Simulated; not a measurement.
Ta (bcc (W type)): measured values beside static-lattice DFT from the program (plane waves, PAW), each functional on its own relaxed cell.

Basis and source of the measured values:
- a, V: static lattice; 0 K; static lattice: zero-point anharmonic expansion removed; as given in Daniel Mejia-Rodriguez, S. B. Trickey, Physical review. B. (2018), arXiv:1807.09216

```csv
quantity,measured,LDA,PBE,PBE+D3(BJ),PBEsol,r²SCAN,r²SCAN+D4
a (Å),3.299,3.253,3.319,[?],3.281,3.305,3.301
V (Å³/atom),17.95,17.21,18.28,[?],17.67,18.05,17.98
```

Task: Complete the blanks.

Result: 
- a (Å), PBE+D3(BJ): 3.286
- V (Å³/atom), PBE+D3(BJ): 17.74

Errors where the measurement is reduced to the static lattice: a: LDA -1.4 %, PBE 0.6 %, PBE+D3(BJ) -0.4 %, PBEsol -0.5 %, r²SCAN 0.2 %, r²SCAN+D4 0.1 %; V: LDA -4.1 %, PBE 1.8 %, PBE+D3(BJ) -1.2 %, PBEsol -1.6 %, r²SCAN 0.6 %, r²SCAN+D4 0.2 %.

All cells were relaxed under the symmetry of their starts (and spin orders); stability against distortions was not tested throughout. Named crystals with no word on spin ran without spin polarisation. Spin–orbit coupling is left out wherever it is not named.

Potentials: the earlier of the program's two PAW sets. The files were generated under PBE; for other functionals the program regenerates the frozen cores, and for LDA and PBEsol the local potential too.

The program is a plane-wave DFT code.
